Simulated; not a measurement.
# CClSi+ (SMILES [Si+]#CCl): functionals against CCSD(T) at one geometry

The atoms stand at a frame of a short trajectory. How far do the functionals agree with CCSD(T) there?

Computed with an electronic-structure code, Gaussian basis. Level: single points in def2-TZVPP.

Correlated methods freeze the cores.

### 1 Starting geometry

SMILES `[Si+]#CCl`, 3 atoms, charge 1, spin multiplicity 1.

Atoms are counted from 1 here; the program's logs count them from 0.

Bond lengths: Si1–C2 1.808 Å, C2–Cl3 1.592 Å. Angles: Si1–C2–Cl3 177.9°.

As a file:

```
Si    0.5268    1.5928    0.4453
C    -0.0466   -0.0574   -0.0197
Cl   -0.4964   -1.5278   -0.4309
```

### 2 PBE-D4/def2-TZVPP

Contents of run/in.yaml:

```yaml
crystal:
  periodic: [false, false, false]
  atoms:
    - {symbol: Si, position_ang: [0.526756, 1.592782, 0.445343]}
    - {symbol: C, position_ang: [-0.046551, -0.057423, -0.019746]}
    - {symbol: Cl, position_ang: [-0.496391, -1.527844, -0.430942]}
basis:
  gaussian: {orbitals: def2-TZVPP}
total_charge: 1
hamiltonian: {xc: pbe, dispersion: d4}
output: {forces: true}
```

Started as:

```
$ dft run in.yaml --threads 2 --pin off --events-out ev --progress --plain --max-ram 3481MiB
```

What it wrote:

```text
Functional definition: PBE
  name "PBE"
  cite "Perdew, Burke & Ernzerhof, Phys. Rev. Lett. 77, 3865 (1996) doi:10.1103/PhysRevLett.77.3865"
  parent pbe
  parameter kappa = 0.804
  parameter beta = 0.06672455060314922
  exchange = pbe_x(kappa = kappa, mu = beta*pi^2/3)
  correlation = pbe_c(beta = beta)
762 factors; their error is unknown
mean field evaluation 1: about -21365.1358 eV, gradient 1.2e2 eV
mean field evaluation 2: about -20846.0385 eV, gradient 2.7e2 eV
mean field evaluation 4: about -21380.1822 eV, gradient 1.1e2 eV
mean field evaluation 8: about -21415.0108 eV, gradient 5.3e0 eV
mean field evaluation 16: about -21415.0516 eV, gradient 1.2e-1 eV
mean field evaluation 32: about -21415.0516 eV, gradient 2.1e-8 eV
mean field evaluation 64: about -21415.0516 eV, gradient 9.1e-3 eV
mean field -21415.05160589 eV, -786.9886308732 hartree, gradient 1.2e-10 eV, S^2 0.000000; 4 other end points of the search recorded, 0 dependent functions left out
the calculation of the forces begins
reference -21415.05163544 eV, -786.9886319591 hartree; 18, 18 occupied and 97, 97 virtual orbitals, 762 factors
Total energy: -21415.11964829 eV, -786.9911313854 hartree
Atom 0 at     0.526756     1.592782     0.445343 Å, force     0.001017     0.026178     0.006951 eV/Å
Atom 1 at    -0.046551    -0.057423    -0.019746 Å, force    -0.150990    -0.546034    -0.151847 eV/Å
Atom 2 at    -0.496391    -1.527844    -0.430942 Å, force     0.149973     0.519856     0.144896 eV/Å
Dipole moment:     0.114848     0.354053     0.099354 e Å
```

It took 9 s on 2 threads of Arm Neoverse V1, shared host; peak memory 0.17 GiB.

### 3 r2SCAN-D4/def2-TZVPP

run/in.yaml: that of step 2 with these lines changed.

```diff
@@ -9,3 +9,3 @@
 total_charge: 1
-hamiltonian: {xc: pbe, dispersion: d4}
+hamiltonian: {xc: r2scan, dispersion: d4}
 output: {forces: true}
```

Started as:

```
$ dft run in.yaml --threads 2 --pin off --events-out ev --progress --plain --max-ram 3481MiB
```

What it wrote:

```text
Functional definition: r2SCAN
  name "r2SCAN"
  cite "Furness, Kaplan, Ning, Perdew & Sun, J. Phys. Chem. Lett. 11, 8208 (2020) doi:10.1021/acs.jpclett.0c02405"
  cite "Furness, Kaplan, Ning, Perdew & Sun, J. Phys. Chem. Lett. 11, 9248 (2020) doi:10.1021/acs.jpclett.0c03077"
  parent r2scan
  parameter k0 = 0.174
  parameter k1 = 0.065
  parameter a1 = 4.9479
  exchange = r2scan_x(k0 = k0, k1 = k1, a1 = a1)
  correlation = r2scan_c
762 factors; their error is unknown
mean field evaluation 1: about -21378.8681 eV, gradient 1.1e2 eV
mean field evaluation 2: about -21014.8204 eV, gradient 2.8e2 eV
mean field evaluation 4: about -21400.7837 eV, gradient 8.5e1 eV
mean field evaluation 8: about -21422.8853 eV, gradient 4.1e0 eV
mean field evaluation 16: about -21422.8943 eV, gradient 1.3e-1 eV
mean field evaluation 32: about -21422.8944 eV, gradient 6.1e-5 eV
mean field evaluation 64: about -21422.8954 eV, gradient 6.9e-3 eV
mean field -21422.89437843 eV, -787.2768474478 hartree, gradient 3.9e-11 eV, S^2 0.000000; 4 other end points of the search recorded, 0 dependent functions left out
the calculation of the forces begins
reference -21422.89438705 eV, -787.2768477649 hartree; 18, 18 occupied and 97, 97 virtual orbitals, 762 factors
Total energy: -21422.90864929 eV, -787.2773718924 hartree
Atom 0 at     0.526756     1.592782     0.445343 Å, force    -0.091350    -0.232519    -0.066091 eV/Å
Atom 1 at    -0.046551    -0.057423    -0.019746 Å, force    -0.160381    -0.629105    -0.174231 eV/Å
Atom 2 at    -0.496391    -1.527844    -0.430942 Å, force     0.251731     0.861623     0.240322 eV/Å
Dipole moment:     0.119293     0.370816     0.104006 e Å
```

Run time: 28 s. Hardware: 2 threads of Arm Neoverse V1, shared host; peak memory 0.19 GiB.

### 4 PBE0-D4/def2-TZVPP

run/in.yaml: that of step 3 with these lines changed.

```diff
@@ -9,3 +9,3 @@
 total_charge: 1
-hamiltonian: {xc: r2scan, dispersion: d4}
-output: {forces: true}
+hamiltonian: {xc: pbe0, dispersion: d4}
+output: {forces: true, orbitals: {seedname: orbitals}}
```

Started as:

```
$ dft run in.yaml --threads 2 --pin off --events-out ev --progress --plain --max-ram 3481MiB
```

What it wrote:

```text
Functional definition: PBE0
  name "PBE0"
  cite "Adamo & Barone, J. Chem. Phys. 110, 6158 (1999) doi:10.1063/1.478522"
[... 2 set-up lines as earlier in the session ...]
  parameter a = 0.25
[... 2 set-up lines as earlier in the session ...]
  exchange = (1 - a)*pbe_x(kappa = kappa, mu = beta*pi^2/3) + a*exact_x
[... 1 set-up line as earlier in the session ...]
796 factors; their error is unknown
mean field evaluation 1: about -21396.3868 eV, gradient 8.1e1 eV
mean field evaluation 2: about -21285.4875 eV, gradient 1.6e2 eV
mean field evaluation 4: about -21412.8531 eV, gradient 3.6e1 eV
mean field evaluation 8: about -21416.3782 eV, gradient 1.3e-1 eV
mean field evaluation 16: about -21416.4291 eV, gradient 2.8e-4 eV
mean field evaluation 32: about -21416.4289 eV, gradient 1.2e-1 eV
mean field -21416.42906215 eV, -787.0392514572 hartree, gradient 7.2e-10 eV, S^2 0.000000; 1 other end points of the search recorded, 0 dependent functions left out
the calculation of the forces begins
reference -21416.42908440 eV, -787.0392522747 hartree; 18, 18 occupied and 97, 97 virtual orbitals, 796 factors
Total energy: -21416.48663951 eV, -787.0413673860 hartree
Atom 0 at     0.526756     1.592782     0.445343 Å, force    -0.157642    -0.402877    -0.114480 eV/Å
Atom 1 at    -0.046551    -0.057423    -0.019746 Å, force    -0.148325    -0.662099    -0.182288 eV/Å
Atom 2 at    -0.496391    -1.527844    -0.430942 Å, force     0.305967     1.064976     0.296767 eV/Å
Dipole moment:     0.139396     0.429444     0.120516 e Å
```

Wall time 6.5 s (2 threads of Arm Neoverse V1, shared host); peak memory 0.24 GiB.

### 5 wB97M-V/def2-TZVPP

run/in.yaml: that of step 4 with these lines changed.

```diff
@@ -9,3 +9,3 @@
 total_charge: 1
-hamiltonian: {xc: pbe0, dispersion: d4}
-output: {forces: true, orbitals: {seedname: orbitals}}
+hamiltonian: {xc: {name: wB97M-V}}
+output: {forces: true}
```

Started as:

```
$ dft run in.yaml --threads 2 --pin off --events-out ev --progress --plain --max-ram 3481MiB
```

What it wrote:

```text
Functional definition: wB97M-V
  name "wB97M-V"
  cite "Mardirossian & Head-Gordon, J. Chem. Phys. 144, 214110 (2016) doi:10.1063/1.4952647"
  cite "Becke, J. Chem. Phys. 107, 8554 (1997) doi:10.1063/1.475007"
  cite "Vydrov & Van Voorhis, J. Chem. Phys. 133, 244103 (2010) doi:10.1063/1.3521275"
  # Of w^i u^j: cxij and so on, Table III.
  parameter omega = 0.3/bohr
  parameter cx = 0.15
  parameter cx01 = 1.007
  parameter cx10 = 0.259
  parameter css00 = 0.443
  parameter css04 = -1.437
  parameter css10 = -4.535
  parameter css20 = -3.390
  parameter css43 = 4.278
  parameter cos00 = 1.000
  parameter cos10 = 1.358
  parameter cos20 = 2.924
  parameter cos21 = -8.812
  parameter cos60 = -1.390
  parameter cos61 = 9.142
  parameter b = 6.0
  parameter c = 0.01
  gx(w, u) = 1 - cx + cx01*u + cx10*w
  gss(w, u) = css00 + css04*u^4 + css10*w + css20*w^2 + css43*w^4*u^3
  gos(w, u) = cos00 + cos10*w + (cos20 + cos21*u)*w^2 + (cos60 + cos61*u)*w^6
  exchange = spin_sum(e_x_unif_sr(omega)*gx(b97_w, b97_u_x)) + cx*exact_x_sr(omega) + exact_x_lr(omega)
  correlation = spin_sum(e_c_pw_mod_same_spin*gss(b97_w, b97_u_same))
      + integral(e_c_pw_mod_opposite_spin*gos(b97_w_opposite, b97_u_opposite)) + vv10(b, c)
781 factors; their error is unknown
130 factors; integrals over basis functions are off by at most 1.1e-4 eV
mean field evaluation 1: about -21419.3510 eV, gradient 4.0e1 eV
mean field evaluation 2: about -21418.5320 eV, gradient 4.5e1 eV
mean field evaluation 4: about -21424.0190 eV, gradient 2.5e0 eV
mean field evaluation 8: about -21424.0366 eV, gradient 4.5e-2 eV
mean field evaluation 16: about -21424.0561 eV, gradient 7.2e-5 eV
mean field evaluation 32: about -21424.0507 eV, gradient 1.4e0 eV
mean field evaluation 64: about -21424.0561 eV, gradient 1.1e-3 eV
mean field evaluation 96: about -21424.0562 eV, gradient 1.4e-5 eV
mean field -21424.05617485 eV, -787.3195426791 hartree, gradient 3.8e-7 eV, S^2 0.000000; 2 other end points of the search recorded, 0 dependent functions left out
the calculation of the forces begins
reference -21424.05621025 eV, -787.3195439797 hartree; 18, 18 occupied and 97, 97 virtual orbitals, 781 factors
Total energy: -21424.05621025 eV, -787.3195439797 hartree
Atom 0 at     0.526756     1.592782     0.445343 Å, force    -0.214085    -0.551181    -0.156537 eV/Å
Atom 1 at    -0.046551    -0.057423    -0.019746 Å, force    -0.036190    -0.349803    -0.094079 eV/Å
Atom 2 at    -0.496391    -1.527844    -0.430942 Å, force     0.250275     0.900984     0.250616 eV/Å
Dipole moment:     0.176965     0.497113     0.140330 e Å
```

Wall time 2.7 min (2 threads of Arm Neoverse V1, shared host); peak memory 0.29 GiB.

### 6 CCSD(T)/def2-TZVPP

run/in.yaml: that of step 5 with these lines changed.

```diff
@@ -9,3 +9,3 @@
 total_charge: 1
-hamiltonian: {xc: {name: wB97M-V}}
+correlation: {method: ccsd_t}
 output: {forces: true}
```

Started as:

```
$ dft run in.yaml --threads 2 --pin off --events-out ev --progress --plain --max-ram 3481MiB
```

What it wrote:

```text
Functional definition: HF
  name "HF"
  cite "Fock, Z. Phys. 61, 126 (1930) doi:10.1007/BF01340294"
[... 1 set-up line as earlier in the session ...]
  exchange = exact_x
  correlation = 0
702 factors; integrals over basis functions are off by at most 7.9e-4 eV
mean field evaluation 1: about -21382.4115 eV, gradient 2.6e1 eV
mean field evaluation 2: about -21382.6078 eV, gradient 2.6e1 eV
mean field evaluation 4: about -21385.0469 eV, gradient 3.4e0 eV
mean field evaluation 8: about -21385.1270 eV, gradient 5.5e-1 eV
mean field evaluation 16: about -21385.1299 eV, gradient 2.5e-6 eV
mean field evaluation 32: about -21385.1294 eV, gradient 6.2e-4 eV
mean field evaluation 64: about -21385.1298 eV, gradient 1.1e-1 eV
mean field evaluation 96: about -21385.1296 eV, gradient 2.7e-3 eV
mean field evaluation 128: about -21385.1299 eV, gradient 3.0e-4 eV
mean field evaluation 160: about -21379.6448 eV, gradient 2.6e1 eV
mean field evaluation 192: about -21385.1294 eV, gradient 2.1e-2 eV
mean field evaluation 224: about -21385.1298 eV, gradient 8.3e-2 eV
mean field -21385.12987138 eV, -785.8890274114 hartree, gradient 2.5e-6 eV, S^2 0.000000; 8 other end points of the search recorded, 0 dependent functions left out; unrestricted orbitals would lower it
determinant -21385.12987138 eV, -785.8890274114 hartree, with singles and doubles -21396.99749481 eV, -786.3251545285 hartree
determinant -21385.12939565 eV, -785.8890099286 hartree, with singles and doubles -21396.99749598 eV, -786.3251545715 hartree
determinant -21385.12987138 eV, -785.8890274114 hartree, with singles and doubles -21396.89437852 eV, -786.3213650747 hartree
determinant -21385.12939565 eV, -785.8890099286 hartree, with singles and doubles -21396.89437061 eV, -786.3213647841 hartree
mean field evaluation 256: about -21385.1299 eV, gradient 2.7e-6 eV
unrestricted determinant -21386.13264258 eV, -785.9258785734 hartree, S^2 1.0183
11 core orbitals not correlated: weight in the atoms' cores, before any rotation towards them, 1.000 or more for the frozen orbitals, at most 0.000 for the correlated occupied ones
reference -21385.12987138 eV, -785.8890274114 hartree; 7, 7 occupied and 97, 97 virtual orbitals, 702 factors
second order -10.74234323 eV of doubles, -0.00000000 eV of singles
cycle   1  -11.76450709 eV  change    5.8e-8 eV  update   3.2e-6
cycle   2  -11.76450730 eV  change   -2.1e-7 eV  update   1.9e-6
cycle   3  -11.76450703 eV  change    2.7e-7 eV  update   1.2e-6
cycle   4  -11.76450656 eV  change    4.7e-7 eV  update   3.9e-7
cycle   5  -11.76450639 eV  change    1.7e-7 eV  update   2.6e-7
cycle   6  -11.76450659 eV  change   -2.0e-7 eV  update   1.5e-7
cycle   7  -11.76450661 eV  change   -1.9e-8 eV  update   8.2e-8
cycle   8  -11.76450661 eV  change    4.5e-9 eV  update   6.5e-8
cycle   9  -11.76450662 eV  change   -1.6e-8 eV  update   3.4e-8
cycle  10  -11.76450662 eV  change  -5.8e-10 eV  update   2.7e-8
cycle  11  -11.76450663 eV  change   -5.0e-9 eV  update   2.7e-8
cycle  12  -11.76450664 eV  change   -1.1e-8 eV  update   1.8e-8
cycle  13  -11.76450665 eV  change   -1.4e-8 eV  update   2.3e-8
cycle  14  -11.76450665 eV  change    3.4e-9 eV  update   1.8e-8
cycle  15  -11.76450666 eV  change   -5.1e-9 eV  update   1.4e-8
cycle  16  -11.76450666 eV  change   -1.6e-9 eV  update   1.7e-8
cycle  17  -11.76450666 eV  change   3.8e-10 eV  update   1.3e-8
cycle  18  -11.76450666 eV  change   -1.6e-9 eV  update   1.7e-8
cycle  19  -11.76450666 eV  change   -2.1e-9 eV  update   1.5e-8
cycle  20  -11.76450666 eV  change    1.6e-9 eV  update   1.4e-8
cycle   1  -11.76450635 eV  update   1.7e-7
cycle   2  -11.76450642 eV  change   -7.1e-8 eV  update   6.4e-8
cycle   3  -11.76450636 eV  change    5.7e-8 eV  update   2.9e-8
cycle   4  -11.76450637 eV  change   -2.5e-9 eV  update   1.4e-8
cycle   5  -11.76450637 eV  change   -2.3e-9 eV  update   6.0e-9
cycle   6  -11.76450637 eV  change    1.1e-9 eV  update   3.0e-9
cycle   7  -11.76450637 eV  change   8.5e-10 eV  update   1.7e-9
perturbative correction -0.69154449 eV, -0.0254137912 hartree
the calculation of the forces begins
Total energy: -21397.58592223 eV, -786.3467788373 hartree
Atom 0 at     0.526756     1.592782     0.445343 Å, force    -0.062300    -0.115829    -0.033810 eV/Å
Atom 1 at    -0.046551    -0.057423    -0.019746 Å, force    -0.099061    -0.492550    -0.135012 eV/Å
Atom 2 at    -0.496391    -1.527844    -0.430942 Å, force     0.161362     0.608378     0.168822 eV/Å
Dipole moment:     0.134386     0.371951     0.105102 e Å
```

Wall time 42 s (2 threads of Arm Neoverse V1, shared host); peak memory 0.85 GiB.

### 7 The levels compared

```csv
method,RMS force component (eV/Å),RMS error against CCSD(T) (eV/Å),angle to CCSD(T) forces (°)
PBE-D4,0.270,0.067,13.7
r2SCAN-D4,0.392,0.114,5.0
PBE0-D4,0.473,0.205,11.6
wB97M-V,0.401,0.198,27.3
CCSD(T),0.282,0,0
```

Energy less the free neutral atoms in their ground states at the same level (atoms from separate runs):

Differences are taken before rounding.

```csv
method,rung,energy less atoms (kJ/mol),from CCSD(T) (kJ/mol)
PBE-D4,GGA,-36.3,-106.2
r2SCAN-D4,meta-GGA,36.1,-33.7
PBE0-D4,hybrid,28.7,-41.2
wB97M-V,range-separated hybrid,11.9,-58.0
Hartree-Fock,wavefunction,344.3,+274.5
MP2,wavefunction,44.6,-25.3
CCSD,wavefunction,109.6,+39.7
CCSD(T),wavefunction,69.8,0
```

What each level took, beside its miss in the forces (shared host):

```csv
method,time,RMS force error (eV/Å)
PBE-D4,9 s,0.067
r2SCAN-D4,28 s,0.114
PBE0-D4,6.5 s,0.205
wB97M-V,2.7 min,0.198
CCSD(T),42 s,0
```

### 8 What came out

| quantity | value |
| --- | --- |
| energy less free atoms, CCSD(T)/def2-TZVPP | 69.8 kJ/mol |
| RMS force component | 0.270 to 0.473 eV/Å over the methods |
| RMS force error | PBE-D4 0.067, r2SCAN-D4 0.114, PBE0-D4 0.205, wB97M-V 0.198 eV/Å |
| HOMO and LUMO, PBE0-D4 | -12.72 and -11.08 eV |
| T1 diagnostic | 0.029 |

**Reading.** Against CCSD(T) the functionals' energies less atoms differ by -106.2 to -33.7 kJ/mol, PBE-D4 by -106.2 kJ/mol. The reference is not at the basis limit: in triple zeta CCSD(T) underbinds, which counts against methods that bind more; the gaps are no ranking. On forces the order runs from PBE-D4 to PBE0-D4. The T1 diagnostic is large here, over the usual mark for main-group molecules (transition-metal compounds often pass it harmlessly), so CCSD(T) itself may be off. The restricted Hartree–Fock reference is unstable towards an unrestricted one at one or more of these structures.
